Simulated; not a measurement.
hcp Ru, treated with LDA (plane waves, PAW).

Numerical settings: plane-wave cutoff 520 eV, 30×30×16 k mesh (along the axes of the cell as run), Fermi–Dirac smearing 0.061 eV (set by the program), no spin polarisation, scalar-relativistic PAW data made under PBE.

Cell (measured lattice):

```
Ru
1.0
    2.70580     0.00000     0.00000
   -1.35290     2.34329     0.00000
    0.00000     0.00000     4.28160
Ru
2
Direct
  0.66667   0.33333   0.75000
  0.33333   0.66667   0.25000
```

Estimate the polycrystal shear modulus (Hill average), elastic constant C33, elastic constant C44, elastic constant C11, elastic constant C12, elastic constant C13 and elastic constant C66 that the calculation returns.


* **polycrystal shear modulus (Hill average)**: 201 GPa
* **elastic constant C33**: 633 GPa
* **elastic constant C44**: 191 GPa
* **elastic constant C11**: 570 GPa
* **elastic constant C12**: 174 GPa
* **elastic constant C13**: 160 GPa
* **elastic constant C66**: 198 GPa

Measured, for comparison: elastic constant C33 624 GPa, elastic constant C44 181 GPa, elastic constant C11 563 GPa, elastic constant C12 188 GPa, elastic constant C13 168 GPa (temperature not stated, no zero-point or thermal correction; as tabulated in Mehl and Papaconstantopoulos (1996), arXiv:mtrl-th/9602003). Computed (rounded) less measured: elastic constant C33 +1 %, elastic constant C44 +6 %, elastic constant C11 +1 %, elastic constant C12 -7 %, elastic constant C13 -5 %.

Note: the cell is held at the measured lattice, which is larger than LDA's own. It is therefore under a tension of 12 to 14 GPa, which softens it as a rule, so the close match with measurement doesn't show how LDA does at its own lattice.

Elastic constants are with the ions relaxed.

It cost about 30 core-minutes (a rough figure) of CPU time.

The program is a quantum-chemistry and plane-wave code.
